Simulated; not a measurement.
Cu (fcc (Cu type), space group No. 225) is relaxed with plane-wave PAW LDA. What lattice parameters of the conventional cell result?

a = 3.518 Å.

Measured, for comparison: a (Å) 3.595 [static lattice; 0 K; as given in Gábor I. Csonka, John P. Perdew, Adrienn Ruzsinszky et al., Physical Review B (2009), arXiv:0903.4037] against 3.518. The calculation is for a static lattice.

Space group Fm-3m (fcc (Cu type)). The LDA relaxation kept the symmetry of its start. No spin polarisation was allowed.

Potentials: the earlier of the program's two PAW sets. The files were generated under PBE; for other functionals the program regenerates the frozen cores, and for LDA and PBEsol the local potential too.
